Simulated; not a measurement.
# CHBCl (quartet): correlated methods under varied settings

Aim: run CHBCl (quartet) at one geometry under a spread of methods and options, and see what each costs and gives.

The runs use an electronic-structure code, Gaussian basis; the settings change from run to run.

26 further runs of the same task are left out: 9 that didn't finish, 17 set aside as unsound or not needed.

## 1. The geometry

The geometry is a PBE0/def2-TZVP stationary point (not a proven minimum).

4 atoms, charge 0, spin multiplicity 4.

Atoms are counted from 1 here; the program's logs count them from 0.

Bond lengths: B1–C2 1.477 Å, C2–Cl3 1.724 Å, C2–H4 1.088 Å. Angles: B1–C2–Cl3 123.8°, B1–C2–H4 126.9°, Cl3–C2–H4 109.3°.

## 2. MP2 on ROHF/cc-pVDZ

Contents of in.yaml:

```yaml
crystal:
  periodic: [false, false, false]
  atoms:
    - {symbol: B, position_ang: [0.000000, -0.449484, 1.928752]}
    - {symbol: C, position_ang: [0.000000, 0.465571, 0.769072]}
    - {symbol: Cl, position_ang: [0.000000, -0.064811, -0.871300]}
    - {symbol: H, position_ang: [0.000000, 1.552953, 0.795047]}
basis:
  gaussian: {orbitals: cc-pVDZ}
magnetization: {spin_polarized: false, initial_magnetization: 3}
correlation: {method: mp2, electrons: valence}
```

Started as:

```sh
> dft run in.yaml --threads 1 --pin off --events-out ev --progress --plain --max-ram 2393MiB
```

Output:

```text
Functional definition: HF
  name "HF"
  cite "Fock, Z. Phys. 61, 126 (1930) doi:10.1007/BF01340294"
  parent pbe
  exchange = exact_x
  correlation = 0
504 factors; integrals over basis functions are off by at most 1.3e-3 eV
mean field evaluation 1: about -14214.7110 eV, gradient 1.2e1 eV
mean field evaluation 2: about -14214.8333 eV, gradient 1.2e1 eV
mean field evaluation 4: about -14217.1643 eV, gradient 3.0e0 eV
mean field evaluation 8: about -14217.2421 eV, gradient 3.1e-1 eV
mean field evaluation 16: about -14217.2430 eV, gradient 2.4e-6 eV
mean field -14217.24295444 eV, -522.4740417821 hartree, gradient 2.4e-6 eV, S^2 3.750000; 0 other end points of the search recorded, 0 dependent functions left out
mean field evaluation 32: about -14217.3211 eV, gradient 2.0e-4 eV
7 core orbitals not correlated: weight in the atoms' cores, before any rotation towards them, 1.000 or more for the frozen orbitals, at most 0.000 for the correlated occupied ones
reference -14217.24295444 eV, -522.4740417821 hartree; 9, 6 occupied and 35, 38 virtual orbitals, 504 factors
second order -7.74152200 eV of doubles, -0.05225606 eV of singles
Total energy: -14225.03673250 eV, -522.7604578430 hartree
```

Wall time 0.57 s (1 thread of Intel Xeon Platinum 8488C, shared host).

## 3. HF/cc-pVDZ

in.yaml: that of step 2 with these lines changed.

```diff
@@ -8,4 +8,5 @@
 basis:
-  gaussian: {orbitals: cc-pVDZ}
+  gaussian: {orbitals: cc-pVDZ, point_charges: [{charge: 0.50, position_ang: [3.174, -0.273, 0.721]}]}
 magnetization: {spin_polarized: false, initial_magnetization: 3}
-correlation: {method: mp2, electrons: valence}
+hamiltonian: {xc: hf}
+output: {forces: true, orbitals: {seedname: orbitals}}
```

The command is unchanged.

Output (excerpt; [...] marks lines left out):

```text
Functional definition: HF
  name "HF"
  cite "Fock, Z. Phys. 61, 126 (1930) doi:10.1007/BF01340294"
  parent pbe
[...]
504 factors; integrals over basis functions are off by at most 1.3e-3 eV
[...]
mean field -14217.23429170 eV, -522.4737234323 hartree, gradient 2.4e-5 eV, S^2 3.750000; 0 other end points of the search recorded, 0 dependent functions left out
[...]
reference -14217.23429170 eV, -522.4737234323 hartree; 16, 13 occupied and 35, 38 virtual orbitals, 504 factors
Total energy: -14217.23429170 eV, -522.4737234323 hartree
Atom 0 at     0.000000    -0.449484     1.928752 Å, force    -0.029971    -0.450877     0.660506 eV/Å
Atom 1 at     0.000000     0.465571     0.769072 Å, force     0.067966     0.771414    -0.358297 eV/Å
Atom 2 at     0.000000    -0.064811    -0.871300 Å, force     0.058553    -0.169806    -0.377442 eV/Å
Atom 3 at     0.000000     1.552953     0.795047 Å, force    -0.090829    -0.119801     0.117102 eV/Å
Dipole moment:    -0.110208     0.231795     0.078446 e Å
```

Wall time 0.54 s (1 thread of Intel Xeon Platinum 8488C, shared host).

## 4. MP2 on UHF/cc-pVDZ

Contents of in.yaml:

```yaml
crystal:
  periodic: [false, false, false]
  atoms:
    - {symbol: B, position_ang: [0.000000, -0.449484, 1.928752]}
    - {symbol: C, position_ang: [0.000000, 0.465571, 0.769072]}
    - {symbol: Cl, position_ang: [0.000000, -0.064811, -0.871300]}
    - {symbol: H, position_ang: [0.000000, 1.552953, 0.795047]}
basis:
  gaussian: {orbitals: cc-pVDZ}
magnetization: {spin_polarized: true, initial_magnetization: 3}
correlation: {method: mp2, electrons: outside_noble_gas}
```

The command is unchanged.

Output:

```text
Functional definition: HF
  name "HF"
  cite "Fock, Z. Phys. 61, 126 (1930) doi:10.1007/BF01340294"
  parent pbe
  exchange = exact_x
  correlation = 0
504 factors; integrals over basis functions are off by at most 1.3e-3 eV
mean field evaluation 1: about -14214.2477 eV, gradient 1.1e1 eV
mean field evaluation 2: about -14214.3779 eV, gradient 1.1e1 eV
mean field evaluation 4: about -14217.0352 eV, gradient 3.0e0 eV
mean field evaluation 8: about -14217.3120 eV, gradient 6.3e-1 eV
mean field evaluation 16: about -14217.3211 eV, gradient 1.5e-6 eV
mean field -14217.32113616 eV, -522.4769149077 hartree, gradient 1.7e-6 eV, S^2 3.756298; 0 other end points of the search recorded, 0 dependent functions left out
7 core orbitals not correlated: weight in the atoms' cores, before any rotation towards them, 1.000 or more for the frozen orbitals, at most 0.000 for the correlated occupied ones
reference -14217.32113616 eV, -522.4769149077 hartree; 9, 6 occupied and 35, 38 virtual orbitals, 504 factors
second order -7.69458991 eV of doubles, -0.00000000 eV of singles
Total energy: -14225.01572607 eV, -522.7596858711 hartree
```

Wall time 0.45 s (1 thread of Intel Xeon Platinum 8488C, shared host).

From the report: ⟨S²⟩ of the determinant 3.756 (pure quartet: 3.75).

## 5. CCSD/6-31G*

in.yaml: that of step 4 with these lines changed.

```diff
@@ -8,4 +8,5 @@
 basis:
-  gaussian: {orbitals: cc-pVDZ}
-magnetization: {spin_polarized: true, initial_magnetization: 3}
-correlation: {method: mp2, electrons: outside_noble_gas}
+  gaussian: {orbitals: "6-31G*"}
+magnetization: {spin_polarized: false, initial_magnetization: 3}
+hamiltonian: {xc: {name: PBE}}
+correlation: {method: ccsd, electrons: outside_noble_gas}
```

Launched as before.

Output (excerpt; [...] marks lines left out):

```text
Functional definition: PBE
  name "PBE"
  cite "Perdew, Burke & Ernzerhof, Phys. Rev. Lett. 77, 3865 (1996) doi:10.1103/PhysRevLett.77.3865"
  parent pbe
[...]
484 factors; integrals over basis functions are off by at most 7.5e-4 eV
[...]
mean field -14238.11474795 eV, -523.2410660463 hartree, gradient 2.5e-6 eV, S^2 3.750000; 0 other end points of the search recorded, 0 dependent functions left out
[...]
7 core orbitals not correlated: weight in the atoms' cores, before any rotation towards them, 1.000 or more for the frozen orbitals, at most 0.000 for the correlated occupied ones
reference -14215.62027108 eV, -522.4144092686 hartree; 9, 6 occupied and 35, 38 virtual orbitals, 484 factors
second order -8.15177057 eV of doubles, -0.45250528 eV of singles
cycle   1  -8.66186817 eV  change   -6.7e-2 eV  update   8.1e-2
[...]
cycle  12  -8.97848582 eV  change    2.8e-6 eV  update   3.7e-6
Total energy: -14224.59875689 eV, -522.7443625365 hartree
```

Run time: 1.7 s. Hardware: 1 thread of Intel Xeon Platinum 8488C, shared host.

From the report: correlation -8.9785 eV; T1 0.025; largest double amplitude 0.03. The orbitals are Kohn-Sham ones, so correlation energy and T1 don't compare with those on Hartree-Fock orbitals.

## 6. CCSD(T) on UHF/STO-3G

in.yaml: that of step 5 with these lines changed.

```diff
@@ -8,5 +8,4 @@
 basis:
-  gaussian: {orbitals: "6-31G*"}
-magnetization: {spin_polarized: false, initial_magnetization: 3}
-hamiltonian: {xc: {name: PBE}}
-correlation: {method: ccsd, electrons: outside_noble_gas}
+  gaussian: {orbitals: STO-3G}
+magnetization: {spin_polarized: true, initial_magnetization: 3}
+correlation: {method: ccsd_t, electrons: outside_noble_gas}
```

Same command.

Output (excerpt; [...] marks lines left out):

```text
Functional definition: HF
  name "HF"
  cite "Fock, Z. Phys. 61, 126 (1930) doi:10.1007/BF01340294"
  parent pbe
[...]
242 factors; integrals over basis functions are off by at most 8.2e-5 eV
[...]
mean field -14060.97230714 eV, -516.7312014179 hartree, gradient 2.1e-6 eV, S^2 3.754694; 2 other end points of the search recorded, 0 dependent functions left out
determinant -14060.97230714 eV, -516.7312014179 hartree, with singles and doubles -14063.17795815 eV, -516.8122575977 hartree
determinant -14059.29783248 eV, -516.6696656094 hartree, with singles and doubles -14061.17025441 eV, -516.7384758462 hartree
7 core orbitals not correlated: weight in the atoms' cores, before any rotation towards them, 1.000 or more for the frozen orbitals, at most 0.000 for the correlated occupied ones
reference -14060.97230714 eV, -516.7312014179 hartree; 9, 6 occupied and 4, 7 virtual orbitals, 242 factors
second order -1.57412514 eV of doubles, -0.00000000 eV of singles
cycle   1  -2.20547889 eV  change    1.7e-4 eV  update   7.5e-4
[...]
cycle   7  -2.20541662 eV  change   -6.4e-6 eV  update   2.5e-6
perturbative correction -0.03946274 eV, -0.0014502290 hartree
Total energy: -14063.21718649 eV, -516.8136992126 hartree
```

Run time: 0.39 s. Hardware: 1 thread of Intel Xeon Platinum 8488C, shared host.

From the report: ⟨S²⟩ of the determinant 3.755 (pure quartet: 3.75); correlation -2.2449 eV; T1 0.022; largest double amplitude 0.05.

## 7. MRCISD+Q(3,5)/STO-3G

in.yaml: that of step 6 with these lines changed.

```diff
@@ -8,4 +8,4 @@
 basis:
-  gaussian: {orbitals: STO-3G}
-magnetization: {spin_polarized: true, initial_magnetization: 3}
-correlation: {method: ccsd_t, electrons: outside_noble_gas}
+  gaussian: {orbitals: STO-3G, point_charges: [{charge: 0.50, position_ang: [4.304, -0.704, 0.349]}]}
+magnetization: {spin_polarized: false, initial_magnetization: 3}
+correlation: {method: fic_mrcisd_q, electrons: outside_noble_gas, active_space: {window: {electrons: 3, orbitals: 5}}}
```

The command is unchanged.

Output (excerpt; [...] marks lines left out):

```text
Functional definition: HF
  name "HF"
  cite "Fock, Z. Phys. 61, 126 (1930) doi:10.1007/BF01340294"
  parent pbe
[...]
242 factors; integrals over basis functions are off by at most 8.2e-5 eV
[...]
mean field -14060.92097972 eV, -516.7293151701 hartree, gradient 2.3e-6 eV, S^2 3.750000; 1 other end points of the search recorded, 0 dependent functions left out
reference -14060.92097972 eV, -516.7293151701 hartree; 16, 13 occupied and 4, 7 virtual orbitals, 242 factors
state -14060.97894298 eV, -516.7314452808 hartree
contracted CI cycle   1: correlation 0.00000000 eV, 0.0000000000 hartree, residual 9.92e0 eV
contracted CI cycle   2: correlation -1.94668262 eV, -0.0715392667 hartree, residual 2.23e0 eV
contracted CI cycle   3: correlation -2.08236705 eV, -0.0765255775 hartree, residual 5.91e-1 eV
contracted CI cycle   4: correlation -2.09263740 eV, -0.0769030061 hartree, residual 1.80e-1 eV
contracted CI cycle   5: correlation -2.09366579 eV, -0.0769407986 hartree, residual 6.15e-2 eV
contracted CI cycle   6: correlation -2.09379490 eV, -0.0769455433 hartree, residual 2.32e-2 eV
contracted CI cycle   7: correlation -2.09380945 eV, -0.0769460781 hartree, residual 7.19e-3 eV
contracted CI cycle   8: correlation -2.09381064 eV, -0.0769461216 hartree, residual 2.29e-3 eV
contracted CI cycle   9: correlation -2.09381075 eV, -0.0769461260 hartree, residual 6.30e-4 eV
state -14060.97894298 eV, -516.7314452808 hartree; corrected -14063.18996247 eV, -516.8126987484 hartree
Total energy: -14063.18996247 eV, -516.8126987484 hartree
```

It took 0.42 s on 1 thread of Intel Xeon Platinum 8488C, shared host.

From the report: 10 determinants; active occupations 1.00, 1.00, 1.00, 0.00, 0.00.

## 8. BCCD on ROHF/cc-pVDZ

Contents of in.yaml:

```yaml
crystal:
  periodic: [false, false, false]
  atoms:
    - {symbol: B, position_ang: [0.000000, -0.449484, 1.928752]}
    - {symbol: C, position_ang: [0.000000, 0.465571, 0.769072]}
    - {symbol: Cl, position_ang: [0.000000, -0.064811, -0.871300]}
    - {symbol: H, position_ang: [0.000000, 1.552953, 0.795047]}
basis:
  gaussian: {orbitals: cc-pVDZ}
magnetization: {spin_polarized: false, initial_magnetization: 3}
correlation: {method: bccd, electrons: outside_noble_gas}
accuracy: high
```

The command is unchanged.

Output (excerpt; [...] marks lines left out):

```text
Functional definition: HF
  name "HF"
  cite "Fock, Z. Phys. 61, 126 (1930) doi:10.1007/BF01340294"
  parent pbe
[...]
1129 factors; integrals over basis functions are off by at most 4.0e-9 eV
[...]
mean field -14217.24302579 eV, -522.4740444043 hartree, gradient 1.9e-8 eV, S^2 3.750000; 1 other end points of the search recorded, 0 dependent functions left out
determinant -14217.24302579 eV, -522.4740444043 hartree, with singles and doubles -14225.91275827 eV, -522.7926511964 hartree
determinant -14215.56755049 eV, -522.4124718227 hartree, with singles and doubles -14224.03556439 eV, -522.7236655937 hartree
7 core orbitals not correlated: weight in the atoms' cores, before any rotation towards them, 1.000 or more for the frozen orbitals, at most 0.000 for the correlated occupied ones
reference -14217.24302579 eV, -522.4740444043 hartree; 9, 6 occupied and 35, 38 virtual orbitals, 1129 factors
second order -7.74154631 eV of doubles, -0.05225586 eV of singles
cycle   1  -8.65268895 eV  change    1.7e-2 eV  update   1.1e-2
[...]
cycle  21  -8.65086030 eV  change  -4.4e-10 eV  update   1.3e-9
Total energy: -14225.89388609 eV, -522.7919576565 hartree
```

It took 6 s on 1 thread of Intel Xeon Platinum 8488C, shared host; peak memory 0.28 GiB.

From the report: correlation -8.6509 eV; largest double amplitude 0.03.

## 9. CCSD on ROHF/6-31G*

in.yaml: that of step 8 with these lines changed.

```diff
@@ -8,5 +8,4 @@
 basis:
-  gaussian: {orbitals: cc-pVDZ}
+  gaussian: {orbitals: "6-31G*"}
 magnetization: {spin_polarized: false, initial_magnetization: 3}
-correlation: {method: bccd, electrons: outside_noble_gas}
-accuracy: high
+correlation: {method: ccsd, electrons: valence}
```

Launched as before.

Output (excerpt; [...] marks lines left out):

```text
Functional definition: HF
  name "HF"
  cite "Fock, Z. Phys. 61, 126 (1930) doi:10.1007/BF01340294"
  parent pbe
[...]
484 factors; integrals over basis functions are off by at most 7.5e-4 eV
[...]
mean field -14216.46159411 eV, -522.4453273196 hartree, gradient 1.6e-6 eV, S^2 3.750000; 1 other end points of the search recorded, 0 dependent functions left out
[...]
determinant -14216.46159411 eV, -522.4453273196 hartree, with singles and doubles -14224.80625623 eV, -522.7519879966 hartree
determinant -14214.80692906 eV, -522.3845195009 hartree, with singles and doubles -14222.95912989 eV, -522.6841073554 hartree
7 core orbitals not correlated: weight in the atoms' cores, before any rotation towards them, 1.000 or more for the frozen orbitals, at most 0.000 for the correlated occupied ones
reference -14216.46159411 eV, -522.4453273196 hartree; 9, 6 occupied and 35, 38 virtual orbitals, 484 factors
second order -7.43560350 eV of doubles, -0.05219883 eV of singles
cycle   1  -8.34444156 eV  change    2.2e-4 eV  update   1.3e-3
[...]
cycle   7  -8.34499456 eV  change    3.3e-6 eV  update   6.2e-6
Total energy: -14224.80658867 eV, -522.7520002135 hartree
```

It took 2 s on 1 thread of Intel Xeon Platinum 8488C, shared host.

From the report: correlation -8.3450 eV; T1 0.026; largest double amplitude 0.03.

## 10. HF/6-31G

in.yaml: that of step 9 with these lines changed.

```diff
@@ -8,4 +8,5 @@
 basis:
-  gaussian: {orbitals: "6-31G*"}
-magnetization: {spin_polarized: false, initial_magnetization: 3}
-correlation: {method: ccsd, electrons: valence}
+  gaussian: {orbitals: 6-31G}
+magnetization: {spin_polarized: true, initial_magnetization: 3}
+hamiltonian: {xc: hf}
+output: {forces: true, orbitals: {seedname: orbitals}}
```

The command is unchanged.

Output (excerpt; [...] marks lines left out):

```text
Functional definition: HF
  name "HF"
  cite "Fock, Z. Phys. 61, 126 (1930) doi:10.1007/BF01340294"
  parent pbe
[...]
427 factors; integrals over basis functions are off by at most 2.5e-4 eV
[...]
mean field -14215.28561986 eV, -522.4021110631 hartree, gradient 1.7e-5 eV, S^2 3.754993; 0 other end points of the search recorded, 0 dependent functions left out
[...]
reference -14215.28561986 eV, -522.4021110631 hartree; 16, 13 occupied and 17, 20 virtual orbitals, 427 factors
Total energy: -14215.28561986 eV, -522.4021110631 hartree
Atom 0 at     0.000000    -0.449484     1.928752 Å, force    -0.000000    -0.481698     0.730554 eV/Å
Atom 1 at     0.000000     0.465571     0.769072 Å, force     0.000000     1.784531     1.227087 eV/Å
Atom 2 at     0.000000    -0.064811    -0.871300 Å, force     0.000000    -0.735496    -2.120419 eV/Å
Atom 3 at     0.000000     1.552953     0.795047 Å, force    -0.000000    -0.567337     0.162777 eV/Å
Dipole moment:     0.000000     0.226325     0.226718 e Å
```

Wall time 0.45 s (1 thread of Intel Xeon Platinum 8488C, shared host).

From the report: ⟨S²⟩ of the determinant 3.755 (pure quartet: 3.75).

## 11. The runs in one table

Where basis and cores are those of an earlier UCCSDT(Q)/cc-pVDZ run (-14226.2308 eV), and the state is the same kind, the miss against it is given.

```csv
level,correlated,functions,energy (eV),from UCCSDT(Q) (meV),time
MP2 on ROHF/cc-pVDZ,valence,51,-14225.0367,1194.0,0.57 s
HF/cc-pVDZ (beside a point charge),,51,-14217.2343,,0.54 s
MP2 on UHF/cc-pVDZ,outside noble gas,51,-14225.0157,1215.0,0.45 s
CCSD/6-31G* (on PBE orbitals),outside noble gas,51,-14224.5988,,1.7 s
CCSD(T) on UHF/STO-3G,outside noble gas,20,-14063.2172,,0.39 s
"MRCISD+Q(3,5)/STO-3G (beside a point charge)",outside noble gas,20,-14063.1900,,0.42 s
BCCD on ROHF/cc-pVDZ,outside noble gas,51,-14225.8939,336.9,6 s
CCSD on ROHF/6-31G*,valence,51,-14224.8066,,2 s
HF/6-31G,,33,-14215.2856,,0.45 s
```

## 12. Summary of results

```
quantity                          value
    runs                              9
quickest  CCSD(T) on UHF/STO-3G, 0.39 s
 slowest      BCCD on ROHF/cc-pVDZ, 6 s
```

**Reading.** Total energies in different bases, with other cores or another treatment of relativity can't be set against each other. BCCD on ROHF/cc-pVDZ took 15 times as long as CCSD(T) on UHF/STO-3G; the jobs differ in more than the method. Among the correlated runs with a miss given, it spans +337 to +1215 meV.
